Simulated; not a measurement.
Chalcopyrite CuGaS2, treated with PBE (PAW).

Settings: plane-wave cutoff 520 eV, 10×10×10 k mesh, Fermi–Dirac smearing 0.01 eV, no spin polarisation, scalar-relativistic PAW data made under PBE.

The cell is scaled about its equilibrium volume (c/a stays at 1.982):

Shape and atoms are relaxed at each volume.

```
V (Å³/atom)  P (GPa)  direct gap at Γ (eV)
-----------  -------  --------------------
18.410          3.39                 0.852
18.793          1.60                 0.748
19.177          0.00                 0.649
19.560         -1.43                 0.555
19.944         -2.69                 0.466
```

A straight line through the gaps at Γ against ln V gives a volume deformation potential dE_g(Γ)/d ln V of -4.8 eV: the gap at Γ widens under compression.

Measured, for comparison: band gap 2.5 eV (temperature not stated, no zero-point or thermal correction, direct or pseudo-direct at Γ; as tabulated in Ghosh et al. (2024), arXiv:2401.16805).

Note: the bulk modulus comes from volumes at which shape and atoms were relaxed.

Spin–orbit coupling is not included.

The program is a quantum-chemistry and plane-wave code.
